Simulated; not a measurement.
Data sheet: AlN (DFT)

AlN:
```
CELL_PARAMETERS angstrom
      0.00000     2.18490     2.18490
      2.18490     0.00000     2.18490
      2.18490     2.18490     0.00000
ATOMIC_POSITIONS crystal
  Al 0.00000 0.00000 0.00000
  N  0.25000 0.25000 0.25000
```

Space group F-43m (No. 216), zinc blende; conventional cell a = 4.3698 Å, b = 4.3698 Å, c = 4.3698 Å, α = 90.00°, β = 90.00°, γ = 90.00°.

Method: r²SCAN (plane waves, PAW). The cell and atoms are relaxed at this level. Other levels are named where they apply.

**Cell and energy**

```
Item                                                           Value
-----------------------------------------------------  -------------
Volume per atom                                             10.43 Å³
Density                                                   3.26 g/cm³
Formation energy from the elements (no fitted shifts)  -1.60 eV/atom
```

**Electronic structure**

```
Item                                                                                             Result
--------------------------------------------  ---------------------------------------------------------
Band gap                                                                             3.94 eV (indirect)
Valence-band maximum                                                                               at Γ
Conduction-band minimum                                                     at X (3 equivalent valleys)
Smallest direct gap on the standard path                                                        4.84 eV
Electron effective mass                                          0.33, 0.33, 0.51 mₑ (principal values)
Hole effective mass, band 1 of 3 at the edge                      1.4 along [100], 4.3 along [111] (mₑ)
Hole effective mass, band 2 of 3 at the edge     1.4 along [100], 1.4 along [110], 4.3 along [111] (mₑ)
Hole effective mass, band 3 of 3 at the edge  0.33 along [100], 0.27 along [110], 0.25 along [111] (mₑ)
HSE06 gap on the r²SCAN cell                                                                    4.55 eV
```

**Mechanics**

```
Property                                Value
----------------------------------  ---------
Bulk modulus (Birch–Murnaghan fit)  2100 kbar
Pressure derivative B′                    3.8
```

**Charges**

```
Property                    Result
-------------  -------------------
Bader charges  Al +2.48, N -2.48 e
```

Measured values beside these (the calculation is for a static lattice, so differences also hold thermal and zero-point effects unless the basis says static lattice):

| quantity | measured | r²SCAN | basis and source |
|---|---|---|---|
| gap (eV) | 5.34 | 3.94; HSE06 4.55 | temperature not stated; as given in Daiki Deguchi, Kazunori Sato, Hiori Kino et al., Japanese Journal of Applied Physics (2016), arXiv:1512.06930 |

The r²SCAN relaxation kept the symmetry of its start. The references are the lowest solids computed at this level, not always the standard phases (solids in place of the gases).

Potentials: the later of the program's two PAW sets.
